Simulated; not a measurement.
System: fcc Rh. Method: PBEsol (plane waves, PAW).

Numerical settings: plane-wave cutoff 520 eV, 30×30×30 k mesh, Fermi–Dirac smearing of 0.06 eV (width chosen automatically), no spin polarisation, scalar-relativistic PAW data made under PBE.

Computed at the level's own relaxed cell.

```yaml
crystal:
  lattice:
    - [0.00000, 1.88995, 1.88995]
    - [1.88995, 0.00000, 1.88995]
    - [1.88995, 1.88995, 0.00000]
  atoms:
    - { symbol: Rh, position: [0.00000, 0.00000, 0.00000] }
```

Problem. Give the elastic tensor (Voigt notation, GPa, ions relaxed, in the Cartesian axes of the cell as printed).

Solution. 
```
  470.7   207.5   207.5     0.0     0.0     0.0
  207.5   470.7   207.5     0.0     0.0     0.0
  207.5   207.5   470.7     0.0     0.0     0.0
    0.0     0.0     0.0   211.1     0.0     0.0
    0.0     0.0     0.0     0.0   211.1     0.0
    0.0     0.0     0.0     0.0     0.0   211.1
```

Measured, for comparison: elastic constant C11 413 GPa, elastic constant C12 194 GPa, elastic constant C44 184 GPa (temperature not stated, not corrected to a static lattice; as tabulated in Mehl and Papaconstantopoulos (1996), arXiv:mtrl-th/9602003). Computed less measured: elastic constant C11 +14 %, elastic constant C12 +7 %, elastic constant C44 +15 %.
